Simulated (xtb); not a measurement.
xtb input (GFN2-xTB):

```bash
xtb mol.xyz --gfn 2 --sp --chrg 0 --uhf 0
```
mol.xyz:
```
7

C     -0.00000000    -0.00000000     0.00000000
C     -0.00517784    -0.00003491     1.30012584
C      0.00517784     0.00003491    -1.30012584
H     -0.01084802     0.92621741     1.86315371
H     -0.00399217    -0.92631746     1.86313127
H      0.93368018     0.00347788    -1.85945350
H     -0.91884000    -0.00337783    -1.86683148
```

Output:

```
-----------------------------------------------------------
     |                   =====================                   |
     |                           x T B                           |
     |                   =====================                   |
     |                         S. Grimme                         |
     |          Mulliken Center for Theoretical Chemistry        |
     |                    University of Bonn                     |
      -----------------------------------------------------------

   xtb is free software: you can redistribute it and/or modify it under
   the terms of the GNU Lesser General Public License as published by
   the Free Software Foundation, either version 3 of the License, or
   (at your option) any later version.

   xtb is distributed in the hope that it will be useful,
   but WITHOUT ANY WARRANTY; without even the implied warranty of
   MERCHANTABILITY or FITNESS FOR A PARTICULAR PURPOSE.  See the
   GNU Lesser General Public License for more details.

   Cite this work as:
   * C. Bannwarth, E. Caldeweyher, S. Ehlert, A. Hansen, P. Pracht,
     J. Seibert, S. Spicher, S. Grimme, WIREs Comput. Mol. Sci., 2020, 11,
     e01493. DOI: 10.1002/wcms.1493

   for GFN2-xTB:
   * C. Bannwarth, S. Ehlert and S. Grimme., J. Chem. Theory Comput., 2019,
     15, 1652-1671. DOI: 10.1021/acs.jctc.8b01176
   for GFN1-xTB:
   * S. Grimme, C. Bannwarth, P. Shushkov, J. Chem. Theory Comput., 2017,
     13, 1989-2009. DOI: 10.1021/acs.jctc.7b00118
   for GFN0-xTB:
   * P. Pracht, E. Caldeweyher, S. Ehlert, S. Grimme, ChemRxiv, 2019, preprint.
     DOI: 10.26434/chemrxiv.8326202.v1
   for GFN-FF:
   * S. Spicher and S. Grimme, Angew. Chem. Int. Ed., 2020, 59, 15665-15673.
     DOI: 10.1002/anie.202004239

   for ALPB and GBSA implicit solvation:
   * S. Ehlert, M. Stahn, S. Spicher, S. Grimme, J. Chem. Theory Comput.,
     2021, 17, 4250-4261. DOI: 10.1021/acs.jctc.1c00471

   for ddCOSMO and CPCM-X implicit solvation:
   * M. Stahn, S. Ehlert, S. Grimme, J. Phys. Chem. A,
     2023, XX, XXXX-XXXX. DOI: 10.1021/acs.jpca.3c04382

   for DFT-D4:
   * E. Caldeweyher, C. Bannwarth and S. Grimme, J. Chem. Phys., 2017,
     147, 034112. DOI: 10.1063/1.4993215
   * E. Caldeweyher, S. Ehlert, A. Hansen, H. Neugebauer, S. Spicher,
     C. Bannwarth and S. Grimme, J. Chem. Phys., 2019, 150, 154122.
     DOI: 10.1063/1.5090222
   * E. Caldeweyher, J.-M. Mewes, S. Ehlert and S. Grimme, Phys. Chem. Chem. Phys.
     2020, 22, 8499-8512. DOI: 10.1039/D0CP00502A

   for sTDA-xTB:
   * S. Grimme and C. Bannwarth, J. Chem. Phys., 2016, 145, 054103.
     DOI: 10.1063/1.4959605

   in the mass-spec context:
   * V. Asgeirsson, C. Bauer and S. Grimme, Chem. Sci., 2017, 8, 4879.
[...]
       ...                                ...                  ...
        16                          1.0588508              28.8128
      -------------------------------------------------------------
                  HL-Gap            0.2041465 Eh            5.5551 eV
             Fermi-level           -0.2915343 Eh           -7.9331 eV

 SCC (total)                   0 d,  0 h,  0 min,  0.005 sec
 SCC setup                      ...        0 min,  0.000 sec (  3.089%)
 Dispersion                     ...        0 min,  0.000 sec (  0.967%)
 classical contributions        ...        0 min,  0.000 sec (  0.406%)
 integral evaluation            ...        0 min,  0.001 sec ( 13.699%)
 iterations                     ...        0 min,  0.003 sec ( 51.737%)
 molecular gradient             ...        0 min,  0.001 sec ( 26.595%)
 printout                       ...        0 min,  0.000 sec (  3.107%)

         :::::::::::::::::::::::::::::::::::::::::::::::::::::
         ::                     SUMMARY                     ::
         :::::::::::::::::::::::::::::::::::::::::::::::::::::
         :: total energy              -8.374796264540 Eh    ::
         :: gradient norm              0.012400517933 Eh/a0 ::
         :: HOMO-LUMO gap              5.555109021557 eV    ::
         ::.................................................::
         :: SCC energy                -8.564392540654 Eh    ::
         :: -> isotropic ES            0.002104593667 Eh    ::
         :: -> anisotropic ES          0.001002990118 Eh    ::
         :: -> anisotropic XC          0.010980703733 Eh    ::
         :: -> dispersion             -0.002294414593 Eh    ::
         :: repulsion energy           0.189596276115 Eh    ::
         :: add. restraining           0.000000000000 Eh    ::
         :: total charge               0.000000000000 e     ::
         :::::::::::::::::::::::::::::::::::::::::::::::::::::

           -------------------------------------------------
          |                Property Printout                |
           -------------------------------------------------

    * Orbital Energies and Occupations

         #    Occupation            Energy/Eh            Energy/eV
      -------------------------------------------------------------
         1        2.0000           -0.6143553             -16.7175
         2        2.0000           -0.5874137             -15.9843
         3        2.0000           -0.5216211             -14.1940
         4        2.0000           -0.4881112             -13.2822
         5        2.0000           -0.4881112             -13.2822
         6        2.0000           -0.4692286             -12.7684
         7        2.0000           -0.3936076             -10.7106
         8        2.0000           -0.3936076             -10.7106 (HOMO)
         9                         -0.1894611              -5.1555 (LUMO)
        10                         -0.1894611              -5.1555
        11                          0.1129932               3.0747
        12                          0.1759401               4.7876
        13                          0.3201668               8.7122
        14                          0.3201668               8.7122
        15                          0.3880224              10.5586
        16                          1.0588508              28.8128
Note: The following floating-point exceptions are signalling: IEEE_UNDERFLOW_FLAG IEEE_DENORMAL
normal termination of xtb
      -------------------------------------------------------------
                  HL-Gap            0.2041465 Eh            5.5551 eV
             Fermi-level           -0.2915343 Eh           -7.9331 eV

     #   Z          covCN         q      C6AA      α(0)
     1   6 C        1.962    -0.003    31.163     9.015
     2   6 C        2.832    -0.103    30.592     9.064
     3   6 C        2.832    -0.103    30.592     9.064
     4   1 H        0.925     0.052     2.290     2.366
     5   1 H        0.925     0.052     2.290     2.366
     6   1 H        0.925     0.052     2.290     2.366
     7   1 H        0.925     0.052     2.290     2.366

 Mol. C6AA /au·bohr⁶  :        514.907088
 Mol. C8AA /au·bohr⁸  :      12217.719964
 Mol. α(0) /au        :         36.607056

Wiberg/Mayer (AO) data.
largest (>0.10) Wiberg bond orders for each atom

 ---------------------------------------------------------------------------
     #   Z sym  total        # sym  WBO       # sym  WBO       # sym  WBO
 ---------------------------------------------------------------------------
     1   6 C    3.977 --     3 C    1.977     2 C    1.977
     2   6 C    3.984 --     1 C    1.977     5 H    0.947     4 H    0.947
     3   6 C    3.984 --     1 C    1.977     6 H    0.947     7 H    0.947
     4   1 H    0.997 --     2 C    0.947
     5   1 H    0.997 --     2 C    0.947
     6   1 H    0.997 --     3 C    0.947
     7   1 H    0.997 --     3 C    0.947
 ---------------------------------------------------------------------------

Topologies differ in total number of bonds
Writing topology from bond orders to xtbtopo.mol

molecular dipole:
                 x           y           z       tot (Debye)
 q only:        0.000      -0.000       0.000
   full:        0.000      -0.000       0.000       0.000
molecular quadrupole (traceless):
                xx          xy          yy          xz          yz          zz
 q only:       -0.517       0.000      -0.517      -0.006      -0.000       1.033
  q+dip:       -1.787       0.000      -1.787      -0.021      -0.000       3.574
   full:       -0.941       0.000      -0.941      -0.011      -0.000       1.881

           -------------------------------------------------
          | TOTAL ENERGY               -8.374796264540 Eh   |
          | GRADIENT NORM               0.012400517933 Eh/α |
          | HOMO-LUMO GAP               5.555109021557 eV   |
           -------------------------------------------------

------------------------------------------------------------------------
------------------------------------------------------------------------
 total:
 SCF:
```
